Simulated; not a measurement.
# C₃H₆OS: one molecule under many settings

How do the results and run time of C₃H₆OS respond when the settings are drawn wide?

The runs use an electronic-structure code, Gaussian basis; the settings change from run to run.

## (1) The geometry

An earlier PBE0-D4 in a triple-zeta def2 set relaxation fixed the geometry.

SMILES `CCSC=O`, 11 atoms, charge 0, spin multiplicity 1.

Atoms are counted from 1 here; the program's logs count them from 0.

Bond lengths: C1–C2 1.515 Å, C1–H6 1.093 Å, C1–H7 1.091 Å, C1–H8 1.090 Å, C2–S3 1.807 Å, C2–H9 1.092 Å, C2–H10 1.091 Å, S3–C4 1.752 Å, C4–O5 1.200 Å, C4–H11 1.106 Å. Angles: C2–C1–H6 110.0°, C2–C1–H7 111.3°, C2–C1–H8 110.7°, H6–C1–H7 108.2°, H6–C1–H8 108.1°, H7–C1–H8 108.5°, C1–C2–S3 113.3°, C1–C2–H9 111.8°, C1–C2–H10 111.4°, S3–C2–H9 105.2°, S3–C2–H10 106.5°, H9–C2–H10 108.3°, C2–S3–C4 100.1°, S3–C4–O5 126.2°, S3–C4–H11 110.8°, O5–C4–H11 123.1°.

## (2) B3LYP5/cc-pVDZ

Options: charge +1, multiplicity 2, atoms shaken by 0.08 Å, finite nuclei, relativity set to scalar.

Contents of in.yaml:

```yaml
crystal:
  periodic: [false, false, false]
  atoms:
    - {symbol: C, position_ang: [0.083853, -0.230508, 1.492826]}
    - {symbol: C, position_ang: [0.444964, 0.812805, 0.428756]}
    - {symbol: S, position_ang: [0.880381, -0.253456, -1.232744]}
    - {symbol: C, position_ang: [-0.485347, -0.430199, -1.906871]}
    - {symbol: O, position_ang: [-1.590130, -0.229343, -1.549306]}
    - {symbol: H, position_ang: [-0.106319, 0.506648, 2.338868]}
    - {symbol: H, position_ang: [0.915747, -0.934161, 1.733885]}
    - {symbol: H, position_ang: [-0.764917, -0.850691, 1.035331]}
    - {symbol: H, position_ang: [1.306386, 1.236189, 0.527881]}
    - {symbol: H, position_ang: [-0.487054, 1.285079, -0.137516]}
    - {symbol: H, position_ang: [-0.401534, -0.987999, -2.876331]}
basis:
  gaussian: {orbitals: cc-pVDZ, nuclear_model: gaussian}
total_charge: 1
magnetization: {spin_polarized: true, initial_magnetization: 1}
hamiltonian: {xc: {name: B3LYP5}, pseudopotentials: {relativity: scalar}}
output: {forces: true}
```

The run is started by

```
$ dft run in.yaml --threads 4 --pin off --events-out ev --progress --plain --max-ram 10444MiB
```

The program printed, shortened:

```text
Functional definition: B3LYP5
  name "B3LYP5"
  cite "Stephens, Devlin, Chabalowski & Frisch, J. Phys. Chem. 98, 11623 (1994) doi:10.1021/j100096a001"
  cite "Becke, Phys. Rev. A 38, 3098 (1988) doi:10.1103/PhysRevA.38.3098"
  cite "Lee, Yang & Parr, Phys. Rev. B 37, 785 (1988) doi:10.1103/PhysRevB.37.785"
  cite "Vosko, Wilk & Nusair, Can. J. Phys. 58, 1200 (1980) doi:10.1139/p80-159"
[...]
971 factors; integrals over basis functions are off by at most 1.1e-3 eV
[...]
mean field -16104.19464783 eV, -591.8182374927 hartree, gradient 7.7e-6 eV, S^2 0.756201; 4 other end points of the search recorded, 0 dependent functions left out
[...]
reference -16104.19488574 eV, -591.8182462356 hartree; 24, 23 occupied and 80, 81 virtual orbitals, 971 factors
Total energy: -16104.19488574 eV, -591.8182462356 hartree
Relativity: scalar
Atom 0 at     0.083853    -0.230508     1.492826 Å, force    -0.374834     0.816459    -0.889201 eV/Å
Atom 1 at     0.444964     0.812805     0.428756 Å, force    -7.463161    -4.911728    -3.164754 eV/Å
Atom 2 at     0.880381    -0.253456    -1.232744 Å, force     7.272180     1.223688     2.908057 eV/Å
Atom 3 at    -0.485347    -0.430199    -1.906871 Å, force    -1.175401    -2.015888    -3.720429 eV/Å
Atom 4 at    -1.590130    -0.229343    -1.549306 Å, force    -5.348561     1.157146     1.196797 eV/Å
Atom 5 at    -0.106319     0.506648     2.338868 Å, force    -0.527701    -1.457510    -0.099578 eV/Å
Atom 6 at     0.915747    -0.934161     1.733885 Å, force    -0.237063     0.624227     0.039966 eV/Å
Atom 7 at    -0.764917    -0.850691     1.035331 Å, force     0.506120     0.882191     1.519371 eV/Å
Atom 8 at     1.306386     1.236189     0.527881 Å, force     5.548231     3.768635     0.676483 eV/Å
Atom 9 at    -0.487054     1.285079    -0.137516 Å, force     2.018161     0.096253     2.016485 eV/Å
Atom 10 at    -0.401534    -0.987999    -2.876331 Å, force    -0.217971    -0.183472    -0.483196 eV/Å
Dipole moment:     0.065040     0.006325    -0.196768 e Å
```

Wall time 4.9 s (4 threads of Arm Neoverse V1, shared host).

Largest force 9.478 eV/Å, ⟨S²⟩ 0.756.

## (3) PBE/def2-SVPD

Options: density fitting with def2-universal-jkfit, a grid of angular degree 47.

Contents of in.yaml:

```yaml
crystal:
  periodic: [false, false, false]
  atoms:
    - {symbol: C, position_ang: [0.086772, -0.200059, 1.432521]}
    - {symbol: C, position_ang: [0.512490, 0.703004, 0.293054]}
    - {symbol: S, position_ang: [1.026410, -0.202450, -1.183658]}
    - {symbol: C, position_ang: [-0.535761, -0.515540, -1.912091]}
    - {symbol: O, position_ang: [-1.600002, -0.165275, -1.482676]}
    - {symbol: H, position_ang: [-0.185364, 0.401737, 2.303821]}
    - {symbol: H, position_ang: [0.891796, -0.877204, 1.723633]}
    - {symbol: H, position_ang: [-0.781441, -0.795404, 1.148567]}
    - {symbol: H, position_ang: [1.372274, 1.318880, 0.563762]}
    - {symbol: H, position_ang: [-0.299415, 1.363733, -0.015296]}
    - {symbol: H, position_ang: [-0.422459, -1.088223, -2.850939]}
basis:
  gaussian: {orbitals: def2-SVPD, fitting: {mean_field: def2-universal-jkfit}, final_grid: {core_spheres: 20, valence_spheres: 16, degree: 47}}
hamiltonian: {xc: {name: PBE}}
output: {forces: true}
```

Same command.

The program printed, shortened:

```text
Functional definition: PBE
  name "PBE"
  cite "Perdew, Burke & Ernzerhof, Phys. Rev. Lett. 77, 3865 (1996) doi:10.1103/PhysRevLett.77.3865"
  parent pbe
[...]
538 factors; integrals over basis functions are off by at most 2.4e-1 eV
[...]
mean field -16073.47296331 eV, -590.6892364104 hartree, gradient 7.8e-5 eV, S^2 0.000000; 0 other end points of the search recorded, 0 dependent functions left out
[...]
reference -16073.47301812 eV, -590.6892384245 hartree; 24, 24 occupied and 134, 134 virtual orbitals, 538 factors
Total energy: -16073.47301812 eV, -590.6892384245 hartree
Atom 0 at     0.086772    -0.200059     1.432521 Å, force     0.051684     0.107482    -0.116597 eV/Å
Atom 1 at     0.512490     0.703004     0.293054 Å, force     0.001242    -0.170456     0.182750 eV/Å
Atom 2 at     1.026410    -0.202450    -1.183658 Å, force     0.742145    -0.134974    -0.172564 eV/Å
Atom 3 at    -0.535761    -0.515540    -1.912091 Å, force     0.678683    -0.307863    -0.414424 eV/Å
Atom 4 at    -1.600002    -0.165275    -1.482676 Å, force    -1.386879     0.467483     0.565804 eV/Å
Atom 5 at    -0.185364     0.401737     2.303821 Å, force    -0.122836     0.266028     0.388602 eV/Å
Atom 6 at     0.891796    -0.877204     1.723633 Å, force     0.355884    -0.306885     0.145350 eV/Å
Atom 7 at    -0.781441    -0.795404     1.148567 Å, force    -0.396867    -0.272607    -0.109228 eV/Å
Atom 8 at     1.372274     1.318880     0.563762 Å, force     0.381225     0.298990     0.123154 eV/Å
Atom 9 at    -0.299415     1.363733    -0.015296 Å, force    -0.403005     0.333998    -0.136501 eV/Å
Atom 10 at    -0.422459    -1.088223    -2.850939 Å, force     0.098724    -0.281196    -0.456348 eV/Å
Dipole moment:     0.303004     0.041709     0.180788 e Å
```

Wall time 2.3 s (4 threads of Arm Neoverse V1, shared host).

Largest force 1.569 eV/Å, dipole 1.71 D.

## (4) PBE-QIDH/def2-TZVP

Changes to in.yaml since step 3:

```diff
@@ -15,4 +15,3 @@
 basis:
-  gaussian: {orbitals: def2-SVPD, fitting: {mean_field: def2-universal-jkfit}, final_grid: {core_spheres: 20, valence_spheres: 16, degree: 47}}
-hamiltonian: {xc: {name: PBE}}
-output: {forces: true}
+  gaussian: {orbitals: def2-TZVP}
+hamiltonian: {xc: {name: PBE-QIDH}}
```

Launched as before.

The program printed, shortened:

```text
Functional definition: PBE-QIDH
  name "PBE-QIDH"
  cite "Brémond, Sancho-García, Pérez-Jiménez & Adamo, J. Chem. Phys. 141, 031101 (2014) doi:10.1063/1.4890314"
  cite "Perdew, Burke & Ernzerhof, Phys. Rev. Lett. 77, 3865 (1996) doi:10.1103/PhysRevLett.77.3865"
[...]
1324 factors; integrals over basis functions are off by at most 1.1e-3 eV
[...]
mean field -16071.29108328 eV, -590.6090537983 hartree, gradient 6.1e-6 eV, S^2 0.000000; 0 other end points of the search recorded, 0 dependent functions left out
9 core orbitals not correlated: weight in the atoms' cores, before any rotation towards them, 1.000 or more for the frozen orbitals, at most 0.000 for the correlated occupied ones
reference -16071.29109472 eV, -590.6090542187 hartree; 15, 15 occupied and 173, 173 virtual orbitals, 1324 factors
second order -27.68808002 eV of doubles, -0.00000000 eV of singles
Total energy: -16080.52045473 eV, -590.9482269431 hartree
```

Wall time 4 s (4 threads of Arm Neoverse V1, shared host).

## (5) r2SCAN50/aug-cc-pVDZ

This run has charge +1, multiplicity 2, finite nuclei, D3(BJ) with three-body dispersion, relativity set to scalar, the search for lower states set to full.

Changes to in.yaml since step 4:

```diff
@@ -15,3 +15,6 @@
 basis:
-  gaussian: {orbitals: def2-TZVP}
-hamiltonian: {xc: {name: PBE-QIDH}}
+  gaussian: {orbitals: aug-cc-pVDZ, nuclear_model: gaussian}
+total_charge: 1
+magnetization: {spin_polarized: true, initial_magnetization: 1}
+hamiltonian: {xc: {name: r2SCAN50}, dispersion: d3bjatm, pseudopotentials: {relativity: scalar}}
+scf: {lower_state_search: full}
```

Same command.

The program printed, shortened:

```text
Functional definition: r2SCAN50
  name "r2SCAN50"
  cite "Bursch, Neugebauer, Ehlert & Grimme, J. Chem. Phys. 156, 134105 (2022) doi:10.1063/5.0086040"
  cite "Furness, Kaplan, Ning, Perdew & Sun, J. Phys. Chem. Lett. 11, 8208 (2020) doi:10.1021/acs.jpclett.0c02405"
  cite "Furness, Kaplan, Ning, Perdew & Sun, J. Phys. Chem. Lett. 11, 9248 (2020) doi:10.1021/acs.jpclett.0c03077"
  parent r2scan
[...]
1752 factors; their error is unknown
[...]
mean field -16105.77048804 eV, -591.8761485521 hartree, gradient 2.1e-5 eV, S^2 0.809175; 7 other end points of the search recorded, 0 dependent functions left out
reference -16105.77050204 eV, -591.8761490667 hartree; 24, 23 occupied and 149, 150 virtual orbitals, 1752 factors
Total energy: -16105.85579778 eV, -591.8792836271 hartree
Relativity: scalar
```

Wall time 64 s (4 threads of Arm Neoverse V1, shared host); peak memory 0.98 GiB.

⟨S²⟩ 0.809.

## (6) PBE/6-31++G**

Options: atoms shaken by 0.03 Å, D4 dispersion, relativity set to none.

Contents of in.yaml:

```yaml
crystal:
  periodic: [false, false, false]
  atoms:
    - {symbol: C, position_ang: [0.050214, -0.199922, 1.423614]}
    - {symbol: C, position_ang: [0.529484, 0.729866, 0.321550]}
    - {symbol: S, position_ang: [0.989509, -0.169234, -1.156117]}
    - {symbol: C, position_ang: [-0.573757, -0.489322, -1.944780]}
    - {symbol: O, position_ang: [-1.619766, -0.127101, -1.426670]}
    - {symbol: H, position_ang: [-0.190108, 0.304575, 2.300563]}
    - {symbol: H, position_ang: [0.870012, -0.879820, 1.759654]}
    - {symbol: H, position_ang: [-0.754332, -0.818369, 1.120366]}
    - {symbol: H, position_ang: [1.321487, 1.318814, 0.595793]}
    - {symbol: H, position_ang: [-0.319815, 1.427043, 0.035575]}
    - {symbol: H, position_ang: [-0.423890, -1.092358, -2.853661]}
basis:
  gaussian: {orbitals: "6-31++G**"}
hamiltonian: {xc: {name: PBE}, dispersion: d4, pseudopotentials: {relativity: none}}
output: {forces: true}
```

The command is unchanged.

The program printed, shortened:

```text
Functional definition: PBE
  name "PBE"
  cite "Perdew, Burke & Ernzerhof, Phys. Rev. Lett. 77, 3865 (1996) doi:10.1103/PhysRevLett.77.3865"
  parent pbe
[...]
1351 factors; their error is unknown
[...]
mean field -16079.83677111 eV, -590.9231020335 hartree, gradient 6.0e-5 eV, S^2 0.000000; 0 other end points of the search recorded, 0 dependent functions left out
[...]
reference -16079.83685258 eV, -590.9231050275 hartree; 24, 24 occupied and 111, 111 virtual orbitals, 1351 factors
Total energy: -16080.06781678 eV, -590.9315928051 hartree
Atom 0 at     0.050214    -0.199922     1.423614 Å, force     2.337503    -1.016493    -0.632827 eV/Å
Atom 1 at     0.529484     0.729866     0.321550 Å, force    -3.813589    -0.741440    -0.674395 eV/Å
Atom 2 at     0.989509    -0.169234    -1.156117 Å, force     1.038459    -0.387521    -1.010659 eV/Å
Atom 3 at    -0.573757    -0.489322    -1.944780 Å, force     0.310413     0.429372     1.492227 eV/Å
Atom 4 at    -1.619766    -0.127101    -1.426670 Å, force    -0.526667    -0.166979    -0.682694 eV/Å
Atom 5 at    -0.190108     0.304575     2.300563 Å, force    -0.870019     1.453386     1.834596 eV/Å
Atom 6 at     0.870012    -0.879820     1.759654 Å, force    -0.145873     0.102106    -0.372927 eV/Å
Atom 7 at    -0.754332    -0.818369     1.120366 Å, force    -1.208843    -0.678904    -0.471175 eV/Å
Atom 8 at     1.321487     1.318814     0.595793 Å, force     2.501147     1.607833     0.784416 eV/Å
Atom 9 at    -0.319815     1.427043     0.035575 Å, force     0.642918    -0.520110     0.134781 eV/Å
Atom 10 at    -0.423890    -1.092358    -2.853661 Å, force    -0.265448    -0.081249    -0.401343 eV/Å
Dipole moment:     0.278195     0.024265     0.141285 e Å
```

Wall time 1.6 s (4 threads of Arm Neoverse V1, shared host).

Largest force 3.943 eV/Å, dipole 1.50 D.

## (7) B97M-V/aug-pcseg-2

Set apart from the defaults: multiplicity 3.

Contents of in.yaml:

```yaml
crystal:
  periodic: [false, false, false]
  atoms:
    - {symbol: C, position_ang: [0.086772, -0.200059, 1.432521]}
    - {symbol: C, position_ang: [0.512490, 0.703004, 0.293054]}
    - {symbol: S, position_ang: [1.026410, -0.202450, -1.183658]}
    - {symbol: C, position_ang: [-0.535761, -0.515540, -1.912091]}
    - {symbol: O, position_ang: [-1.600002, -0.165275, -1.482676]}
    - {symbol: H, position_ang: [-0.185364, 0.401737, 2.303821]}
    - {symbol: H, position_ang: [0.891796, -0.877204, 1.723633]}
    - {symbol: H, position_ang: [-0.781441, -0.795404, 1.148567]}
    - {symbol: H, position_ang: [1.372274, 1.318880, 0.563762]}
    - {symbol: H, position_ang: [-0.299415, 1.363733, -0.015296]}
    - {symbol: H, position_ang: [-0.422459, -1.088223, -2.850939]}
basis:
  gaussian: {orbitals: aug-pcseg-2}
magnetization: {spin_polarized: true, initial_magnetization: 2}
hamiltonian: {xc: {name: B97M-V}}
output: {forces: true}
```

The command is unchanged.

The program printed, shortened:

```text
Functional definition: B97M-V
  name "B97M-V"
  cite "Mardirossian & Head-Gordon, J. Chem. Phys. 142, 074111 (2015) doi:10.1063/1.4907719"
  cite "Becke, J. Chem. Phys. 107, 8554 (1997) doi:10.1063/1.475007"
  cite "Vydrov & Van Voorhis, J. Chem. Phys. 133, 244103 (2010) doi:10.1063/1.3521275"
  # Of w^i u^j: cxij and so on, Table III.
[...]
  gx(w, u) = cx00 + cx01*u + cx02*u^2 + (cx10 + cx11*u)*w
  gss(w, u) = css00 + css02*u^2 + css10*w + (css32*w^3 + css42*w^4)*u^2
  gos(w, u) = cos00 + cos01*u + cos03*u^3 + cos10*w + cos32*w^3*u^2
[...]
      + integral(e_c_pw_mod_opposite_spin*gos(b97_w_opposite, b97_u_opposite)) + vv10(b, c)
1499 factors; their error is unknown
[...]
mean field -16086.21111652 eV, -591.1573549068 hartree, gradient 1.2e-5 eV, S^2 2.008583; 6 other end points of the search recorded, 0 dependent functions left out
[...]
Atom 1 at     0.512490     0.703004     0.293054 Å, force    -0.051861     0.000902     0.032326 eV/Å
Atom 2 at     1.026410    -0.202450    -1.183658 Å, force     0.319219     0.380590     0.382755 eV/Å
Atom 3 at    -0.535761    -0.515540    -1.912091 Å, force     5.447204    -2.445384    -3.490621 eV/Å
Atom 4 at    -1.600002    -0.165275    -1.482676 Å, force    -5.473621     1.862662     2.456574 eV/Å
Atom 5 at    -0.185364     0.401737     2.303821 Å, force     0.025433    -0.126405    -0.142457 eV/Å
Atom 6 at     0.891796    -0.877204     1.723633 Å, force    -0.194101     0.142183    -0.089876 eV/Å
Atom 7 at    -0.781441    -0.795404     1.148567 Å, force     0.159162     0.088730     0.055011 eV/Å
Atom 8 at     1.372274     1.318880     0.563762 Å, force    -0.134112    -0.154401    -0.070763 eV/Å
Atom 9 at    -0.299415     1.363733    -0.015296 Å, force     0.224371    -0.022770     0.139112 eV/Å
Atom 10 at    -0.422459    -1.088223    -2.850939 Å, force    -0.285361     0.244419     0.550648 eV/Å
Dipole moment:     0.134645     0.085820     0.180828 e Å
```

Wall time 3 min (4 threads of Arm Neoverse V1, shared host); peak memory 2.4 GiB.

Largest force 6.916 eV/Å, dipole 1.16 D, ⟨S²⟩ 2.009.

## (8) r2SCAN/cc-pVTZ

Set apart from the defaults: charge +1, multiplicity 2, coordinates scaled by 1.12, finite nuclei.

Contents of in.yaml:

```yaml
crystal:
  periodic: [false, false, false]
  atoms:
    - {symbol: C, position_ang: [0.097184, -0.224066, 1.604424]}
    - {symbol: C, position_ang: [0.573989, 0.787365, 0.328221]}
    - {symbol: S, position_ang: [1.149579, -0.226744, -1.325697]}
    - {symbol: C, position_ang: [-0.600052, -0.577405, -2.141542]}
    - {symbol: O, position_ang: [-1.792002, -0.185107, -1.660597]}
    - {symbol: H, position_ang: [-0.207608, 0.449945, 2.580280]}
    - {symbol: H, position_ang: [0.998811, -0.982468, 1.930469]}
    - {symbol: H, position_ang: [-0.875214, -0.890852, 1.286395]}
    - {symbol: H, position_ang: [1.536946, 1.477146, 0.631413]}
    - {symbol: H, position_ang: [-0.335344, 1.527381, -0.017131]}
    - {symbol: H, position_ang: [-0.473155, -1.218809, -3.193051]}
basis:
  gaussian: {orbitals: cc-pVTZ, nuclear_model: gaussian}
total_charge: 1
magnetization: {spin_polarized: true, initial_magnetization: 1}
hamiltonian: {xc: {name: r2SCAN}}
output: {forces: true}
```

Launched as before.

The program printed, shortened:

```text
Functional definition: r2SCAN
  name "r2SCAN"
  cite "Furness, Kaplan, Ning, Perdew & Sun, J. Phys. Chem. Lett. 11, 8208 (2020) doi:10.1021/acs.jpclett.0c02405"
  cite "Furness, Kaplan, Ning, Perdew & Sun, J. Phys. Chem. Lett. 11, 9248 (2020) doi:10.1021/acs.jpclett.0c03077"
  parent r2scan
[...]
1287 factors; their error is unknown
[...]
mean field -16077.56650066 eV, -590.8396711334 hartree, gradient 9.9e-6 eV, S^2 0.789506; 5 other end points of the search recorded, 0 dependent functions left out
[...]
reference -16077.56651368 eV, -590.8396716116 hartree; 24, 23 occupied and 214, 215 virtual orbitals, 1287 factors
Total energy: -16077.56651368 eV, -590.8396716116 hartree
Atom 0 at     0.097184    -0.224066     1.604424 Å, force    -0.127353    -0.999679     0.281804 eV/Å
Atom 1 at     0.573989     0.787365     0.328221 Å, force    -0.295492     1.353799     0.740170 eV/Å
Atom 2 at     1.149579    -0.226744    -1.325697 Å, force    -2.559280     1.030203     1.702638 eV/Å
Atom 3 at    -0.600052    -0.577405    -2.141542 Å, force    -5.746051     1.003775     0.456767 eV/Å
Atom 4 at    -1.792002    -0.185107    -1.660597 Å, force     7.981458    -2.354912    -2.642645 eV/Å
Atom 5 at    -0.207608     0.449945     2.580280 Å, force     0.892116    -1.383553    -2.724323 eV/Å
Atom 6 at     0.998811    -0.982468     1.930469 Å, force    -2.257821     2.059070    -0.924007 eV/Å
Atom 7 at    -0.875214    -0.890852     1.286395 Å, force     2.497235     1.815875     0.681635 eV/Å
Atom 8 at     1.536946     1.477146     0.631413 Å, force    -2.202284    -2.006806    -0.920968 eV/Å
Atom 9 at    -0.335344     1.527381    -0.017131 Å, force     2.171725    -2.103375     0.615725 eV/Å
Atom 10 at    -0.473155    -1.218809    -3.193051 Å, force    -0.354252     1.585604     2.733204 eV/Å
Dipole moment:     0.442679    -0.009907    -0.085380 e Å
```

It took 25 s on 4 threads of Arm Neoverse V1, shared host; peak memory 0.78 GiB.

Largest force 8.731 eV/Å, ⟨S²⟩ 0.790.

## (9) CCSD(T)/def2-SVP

Options: finite nuclei, a point charge of 0.50 e beside it, correlated electrons set to outside_noble_gas.

Contents of in.yaml:

```yaml
crystal:
  periodic: [false, false, false]
  atoms:
    - {symbol: C, position_ang: [0.086772, -0.200059, 1.432521]}
    - {symbol: C, position_ang: [0.512490, 0.703004, 0.293054]}
    - {symbol: S, position_ang: [1.026410, -0.202450, -1.183658]}
    - {symbol: C, position_ang: [-0.535761, -0.515540, -1.912091]}
    - {symbol: O, position_ang: [-1.600002, -0.165275, -1.482676]}
    - {symbol: H, position_ang: [-0.185364, 0.401737, 2.303821]}
    - {symbol: H, position_ang: [0.891796, -0.877204, 1.723633]}
    - {symbol: H, position_ang: [-0.781441, -0.795404, 1.148567]}
    - {symbol: H, position_ang: [1.372274, 1.318880, 0.563762]}
    - {symbol: H, position_ang: [-0.299415, 1.363733, -0.015296]}
    - {symbol: H, position_ang: [-0.422459, -1.088223, -2.850939]}
basis:
  gaussian: {orbitals: def2-SVP, nuclear_model: gaussian, point_charges: [{charge: 0.50, position_ang: [5.002, -0.425, -0.274]}]}
hamiltonian: {xc: {name: HF}}
correlation: {method: ccsd_t, electrons: outside_noble_gas}
```

Launched as before.

The program printed, shortened:

```text
Functional definition: HF
  name "HF"
  cite "Fock, Z. Phys. 61, 126 (1930) doi:10.1007/BF01340294"
  parent pbe
[...]
1035 factors; integrals over basis functions are off by at most 1.3e-3 eV
[...]
mean field -16033.26093596 eV, -589.2114716619 hartree, gradient 2.2e-6 eV, S^2 0.000000; 0 other end points of the search recorded, 0 dependent functions left out
9 core orbitals not correlated: weight in the atoms' cores, before any rotation towards them, 1.000 or more for the frozen orbitals, at most 0.000 for the correlated occupied ones
reference -16033.26093596 eV, -589.2114716619 hartree; 15, 15 occupied and 80, 80 virtual orbitals, 1035 factors
second order -19.95780175 eV of doubles, -0.00000000 eV of singles
cycle   1  -20.50939059 eV  change   -5.5e-1 eV  update   1.2e-1
[...]
cycle  10  -21.23703728 eV  change    1.3e-5 eV  update   1.8e-5
perturbative correction -0.71772970 eV, -0.0263760799 hartree
Total energy: -16055.21570293 eV, -590.0182944667 hartree
```

It took 4.7 s on 4 threads of Arm Neoverse V1, shared host.

T1 0.015.

## (10) The runs in one table

| level | charge | multiplicity | geometry | functions | energy (eV) | time |
| --- | --- | --- | --- | --- | --- | --- |
| B3LYP5/cc-pVDZ | 1 | 2 | shaken | 104 | -16104.195 | 4.9 s |
| PBE/def2-SVPD | 0 | 1 | relaxed | 158 | -16073.473 | 2.3 s |
| PBE-QIDH/def2-TZVP | 0 | 1 | relaxed | 197 | -16080.520 | 4 s |
| r2SCAN50/aug-cc-pVDZ | 1 | 2 | relaxed | 173 | -16105.856 | 64 s |
| PBE/6-31++G** | 0 | 1 | shaken | 135 | -16080.068 | 1.6 s |
| B97M-V/aug-pcseg-2 | 0 | 3 | relaxed | 372 | -16086.211 | 3 min |
| r2SCAN/cc-pVTZ | 1 | 2 | scaled | 238 | -16077.567 | 25 s |
| CCSD(T)/def2-SVP | 0 | 1 | relaxed, point charge | 104 | -16055.216 | 4.7 s |

## (11) Outcome

| quantity | value |
| --- | --- |
| runs | 8 |
| quickest | PBE/6-31++G**, 1.6 s |
| slowest | B97M-V/aug-pcseg-2, 3 min |
| spread of total energies, same state and geometry | 7.0 eV |

**Reading.** B97M-V/aug-pcseg-2 took 112 times as long as PBE/6-31++G**. The jobs differ in tasks and options as well as level. At the PBE0-D4/def2-TZVP geometry and in the same state, runs without warnings or point charges leave forces up to 1.57 eV/Å (PBE/def2-SVPD), against 3.9 eV/Å where the atoms were moved.
